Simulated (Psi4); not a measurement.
**HSE06/def2-SVP run of C3H8 (propane)**

What is the energy change on altering one bond length of C3H8 (propane) at HSE06/def2-SVP? 

The results are computed with Psi4 1.11.

**Measured values to compare with.**

NIST CCCBDB quotes, for the gas: dipole moment 0.08 D.

The results are compared with them further down.

### Step 1. The molecule

The species is C3H8 (11 atoms), meant as a singlet with charge 0. SMILES: `CCC`. The shape is that of a PBE0-D4/def2-TZVP optimisation.

Bond lengths: C1–C2 1.519 Å, C2–C3 1.519 Å, C1–H4 1.094 Å, C1–H5 1.094 Å, C1–H6 1.093 Å, C2–H7 1.095 Å, C2–H8 1.095 Å, C3–H9 1.093 Å, C3–H10 1.094 Å, C3–H11 1.094 Å. Some angles: C1–C2–C3 112.7°, C1–C2–H7 109.5°, C1–C2–H8 109.5°, C3–C2–H7 109.5°, C3–C2–H8 109.5°, C2–C1–H4 111.1°, C2–C1–H5 111.1°, C2–C1–H6 111.7°, C2–C3–H9 111.7°, C2–C3–H10 111.0°.

### Step 2. Energy and forces at HSE06/def2-SVP

Input file c3h8.xyz:

```xyz
11
C3H8
C     -0.832500     0.724300    -0.658500
C     -0.124000     0.185100     0.572600
C      0.924300    -0.861400     0.234500
H     -1.340400    -0.077400    -1.202300
H     -0.122300     1.189000    -1.348600
H     -1.581700     1.475200    -0.396800
H      0.347000     1.012100     1.114700
H     -0.861000    -0.244700     1.259400
H      1.423000    -1.237800     1.130800
H      1.692700    -0.448800    -0.425700
H      0.475000    -1.715700    -0.280200
```

Input file calc.py:

```python
import psi4

psi4.set_memory(1600000000)
psi4.set_num_threads(1)
psi4.core.set_output_file('output.dat', False)

with open('c3h8.xyz') as f:
    atoms = ''.join(f.readlines()[2:])
molecule = psi4.geometry('0 1\n' + atoms + 'symmetry c1')

psi4.set_options({
    'basis': 'def2-SVP',
    'puream': True,
    'e_convergence': 1e-09,
    'd_convergence': 1e-08,
    'scf_type': 'pk',
    'dft_radial_points': 99,
    'dft_spherical_points': 590,
})

E, wfn = psi4.gradient("HSE06", return_wfn=True)
psi4.oeprop(wfn, "DIPOLE", "MULLIKEN_CHARGES", "WIBERG_LOWDIN_INDICES", title="HSE06")
print('gradient / Eh bohr^-1')
print(E.np.round(6))
print(f'energy = {wfn.energy():.10f} Eh')
```

On the command line:

```sh
$ python calc.py
```

output.dat:

```text
[...]
  Running in c1 symmetry.
[...]
  Nuclear repulsion =   82.789000547304880
[...]
  Multiplicity = 1
[...]
  Nalpha       = 13
  Nbeta        = 13
[...]
    Number of basis functions: 82
[...]
   @RKS iter   1:  -118.54244591333949   -1.56090e-01   9.86754e-03 DIIS/ADIIS
[...]
   @RKS iter   9:  -118.91029630110923   -1.46230e-11   6.97497e-09 DIIS
[...]
    Orbital Energies [Eh]
    ---------------------
    Doubly Occupied:
       1A    -10.209655     2A    -10.202929     3A    -10.202908
       4A     -0.780766     5A     -0.676041     6A     -0.577466
       7A     -0.453740     8A     -0.433881     9A     -0.394689
      10A     -0.374043    11A     -0.333712    12A     -0.330973
      13A     -0.319009
[...]
  @RKS Final Energy:  -118.91029630110923
   => Energetics <=
    Nuclear Repulsion Energy =             82.7890005473048802
    One-Electron Energy =                -322.0489099992842625
    Two-Electron Energy =                 135.2642349955886800
    DFT Exchange-Correlation Energy =     -14.9146218447185266
    Empirical Dispersion Energy =           0.0000000000000000
    VV10 Nonlocal Energy =                  0.0000000000000000
    Total Energy =                       -118.9102963011092271
[...]
  -Total Gradient:
     Atom            X                  Y                   Z
    ------   -----------------  -----------------  -----------------
       1       -0.001871568792     0.001227736766    -0.004375165908
       2       -0.001262420283     0.001864085423     0.005723934154
       3        0.003184435032    -0.003245606636    -0.001806853146
       4        0.002747835872     0.003872276250     0.002998243684
       5       -0.003340476902    -0.002473415867     0.003704660800
       6        0.003950000401    -0.003907013808    -0.000983340346
       7       -0.002186869550    -0.004142397453    -0.003038144881
       8        0.003672325584     0.001949044219    -0.003751266835
       9       -0.002766447354     0.002154961288    -0.004379655210
      10       -0.004099143456    -0.001801775188     0.003322805189
      11        0.001972367075     0.004502055688     0.002584615156
[...]
 Multipole Moments:
 ------------------------------------------------------------------------------------
     Multipole            Electronic (a.u.)      Nuclear  (a.u.)        Total (a.u.)
 ------------------------------------------------------------------------------------
 L = 1.  Multiply by 2.5417464519 to convert [e a0] to [Debye]
 Dipole X            :         -0.0948851            0.0905075           -0.0043776
 Dipole Y            :          0.1413910           -0.1348804            0.0065106
 Dipole Z            :          0.4374687           -0.4174067            0.0200620
 Magnitude           :                                                    0.0215415
[...]
  Mulliken Charges: (a.u.)
   Center  Symbol    Alpha    Beta     Spin     Total
       1     C     3.04066  3.04066  0.00000 -0.08132
       2     C     3.05912  3.05912  0.00000 -0.11825
       3     C     3.04070  3.04070  0.00000 -0.08139
       4     H     0.48297  0.48297  0.00000  0.03407
       5     H     0.48297  0.48297  0.00000  0.03407
       6     H     0.48118  0.48118  0.00000  0.03764
       7     H     0.48265  0.48265  0.00000  0.03469
       8     H     0.48266  0.48266  0.00000  0.03469
       9     H     0.48117  0.48117  0.00000  0.03766
      10     H     0.48296  0.48296  0.00000  0.03407
      11     H     0.48296  0.48296  0.00000  0.03407
[...]
```

On the terminal:

```text
gradient / Eh bohr^-1
[[-0.001872  0.001228 -0.004375]
 [-0.001262  0.001864  0.005724]
 [ 0.003184 -0.003246 -0.001807]
 [ 0.002748  0.003872  0.002998]
 [-0.00334  -0.002473  0.003705]
 [ 0.00395  -0.003907 -0.000983]
 [-0.002187 -0.004142 -0.003038]
 [ 0.003672  0.001949 -0.003751]
 [-0.002766  0.002155 -0.00438 ]
 [-0.004099 -0.001802  0.003323]
 [ 0.001972  0.004502  0.002585]]
energy = -118.9102963011 Eh
```

It took 27 s on 1 thread of AMD EPYC 9R45 (Zen 5), shared host; peak memory 1 GiB.

### Step 3. The distorted shape, same level

Input file run_ase.py:

```python
import numpy as np
from ase.calculators.psi4 import Psi4
from ase import Atoms

mol = Atoms(['C', 'C', 'C', 'H', 'H', 'H', 'H', 'H', 'H', 'H', 'H'], positions=[
    [-0.233118, 0.123558, -0.867868],
    [0.475382, -0.415642, 0.363232],
    [1.523682, -1.462142, 0.025132],
    [-0.741018, -0.678142, -1.411668],
    [0.477082, 0.588258, -1.557968],
    [-1.581700, 1.475200, -0.396800],
    [0.946382, 0.411358, 0.905332],
    [-0.261618, -0.845442, 1.050032],
    [2.022382, -1.838542, 0.921432],
    [2.292082, -1.049542, -0.635068],
    [1.074382, -2.316442, -0.489568],
])
calc = Psi4(atoms=mol, method='hse06', basis='def2-SVP', memory='1600MB', num_threads=1, charge=0, multiplicity=1, label='c3h8', reference='rks')
calc.psi4.set_options({'puream': True, 'e_convergence': 1e-09, 'd_convergence': 1e-08, 'scf_type': 'pk', 'dft_radial_points': 99, 'dft_spherical_points': 590})
mol.calc = calc

forces = mol.get_forces()
print(f'energy: {mol.get_potential_energy():.6f} eV')
print('forces / eV A^-1')
print(np.round(forces, 5))
```

On the command line:

```sh
$ python run_ase.py
```

c3h8.dat, cut to the lines that bear on the results:

```text
[...]
  Running in c1 symmetry.
[...]
  Nuclear repulsion =   80.637673575594874
[...]
  Multiplicity = 1
[...]
  Nalpha       = 13
  Nbeta        = 13
[...]
    Number of basis functions: 82
[...]
   @RKS iter   1:  -118.27677456133220   -1.05106e-01   1.07823e-02 ADIIS/DIIS
[...]
   @RKS iter  11:  -118.78478449093581    2.38742e-11   9.93636e-09 DIIS
[...]
    Orbital Energies [Eh]
    ---------------------
    Doubly Occupied:
       1A    -10.263684     2A    -10.222679     3A    -10.217345
       4A     -0.791061     5A     -0.674392     6A     -0.583112
       7A     -0.466492     8A     -0.426027     9A     -0.393100
      10A     -0.388701    11A     -0.345792    12A     -0.330212
      13A     -0.264179
[...]
  @RKS Final Energy:  -118.78478449093581
   => Energetics <=
    Nuclear Repulsion Energy =             80.6376735755948744
    One-Electron Energy =                -317.4344927087157657
    Two-Electron Energy =                 132.7916570231802211
    DFT Exchange-Correlation Energy =     -14.7796223809951304
    Empirical Dispersion Energy =           0.0000000000000000
    VV10 Nonlocal Energy =                  0.0000000000000000
    Total Energy =                       -118.7847844909358059
[...]
 Multipole Moments:
[...]
  -Total Gradient:
     Atom            X                  Y                   Z
    ------   -----------------  -----------------  -----------------
       1        0.022646544488    -0.024214428182    -0.020419188403
       2        0.011660192934    -0.011283381814    -0.000554668859
       3        0.002984130436    -0.002198169069     0.005637462865
       4        0.013614211555    -0.003372689676     0.000108276575
       5        0.004012817100    -0.013369500633     0.001235694925
       6       -0.051260231496     0.051511469753     0.019047335795
       7       -0.002210777368    -0.003419994132    -0.002413450979
       8        0.003026567123     0.002022648874    -0.003052012094
       9       -0.001524759776     0.000880871634    -0.005085167483
      10       -0.004471907033    -0.001390133068     0.003112026806
      11        0.001522300504     0.004834099910     0.002383051974
[...]
```

On the terminal:

```text
energy: -3232.298625 eV
forces / eV A^-1
[[-1.16453  1.24516  1.05   ]
 [-0.59959  0.58021  0.02852]
 [-0.15345  0.11303 -0.28989]
 [-0.70007  0.17343 -0.00557]
 [-0.20635  0.68749 -0.06354]
 [ 2.63591 -2.64883 -0.97945]
 [ 0.11368  0.17586  0.1241 ]
 [-0.15563 -0.10401  0.15694]
 [ 0.07841 -0.0453   0.26149]
 [ 0.22995  0.07148 -0.16003]
 [-0.07828 -0.24858 -0.12254]]
```

It took 31 s on 1 thread of AMD EPYC 9R45 (Zen 5), shared host; peak memory 1 GiB.

### Step 4. Results

At HSE06/def2-SVP:

```
                                                         quantity          value
                                        first shape: total energy  -118.91030 Eh
                                       first shape: dipole moment         0.05 D
                                         first shape: HOMO energy       -8.68 eV
                                         first shape: LUMO energy        1.56 eV
                                       first shape: HOMO–LUMO gap       10.24 eV
                            first shape: largest force on an atom     0.316 eV/Å
                                    distorted shape: total energy  -118.78478 Eh
                                   distorted shape: dipole moment         1.37 D
                                     distorted shape: HOMO energy       -7.19 eV
                                     distorted shape: LUMO energy       -1.74 eV
                                   distorted shape: HOMO–LUMO gap        5.45 eV
                        distorted shape: largest force on an atom     3.863 eV/Å
energy change with the C1–H6 bond stretched from 1.093 to 1.967 Å       3.415 eV
```

In words: With the C1–H6 bond stretched from 1.093 to 1.967 Å the energy rises by 3.42 eV (330 kJ/mol). The first shape isn't relaxed at this level, so the change isn't measured from a minimum. A restricted reference can't describe the breaking bond well at this length. The largest force (first shape) is 0.32 eV/Å: the shape isn't a stationary point for this species at this level. Mulliken charges (first shape) run from -0.12 on C2 to +0.04 on H9. The measured dipole moment is 0.08 D (NIST CCCBDB); the computed value is 0.03 D (32 %) too low.
